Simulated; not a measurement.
## Chalcopyrite AgAlS2

Level of theory: r²SCAN (PAW).

Run with plane-wave cutoff 560 eV, 8×8×8 k mesh, Fermi–Dirac smearing 0.01 eV, no spin polarisation, scalar-relativistic PAW data made under PBE.

Cell (relaxed at this level):

```
AgAlS2
1.0
   -2.86511     2.86511     5.17347
    2.86511    -2.86511     5.17347
    2.86511     2.86511    -5.17347
Al Ag S
2 2 4
Direct
  0.50000   0.50000   0.00000
  0.25000   0.75000   0.50000
  0.75000   0.25000   0.50000
  0.00000   0.00000   0.00000
  0.87500   0.82974   0.45474
  0.17026   0.62500   0.04526
  0.37500   0.42026   0.54526
  0.57974   0.12500   0.95474
```

For chalcopyrite AgAlS2, the band gap is 2.51 eV and the smallest direct gap on the k points sampled is 2.52 eV.

Measured, for comparison: band gap 3.6 eV (temperature not stated, no zero-point or thermal correction, direct or pseudo-direct at Γ; as tabulated in Ghosh et al. (2024), arXiv:2401.16805).

Spin–orbit coupling is not included.

The computed numbers hold no vibrational or temperature effects.

The result took very roughly 4 core-minutes.

The program is a code for electronic structure.
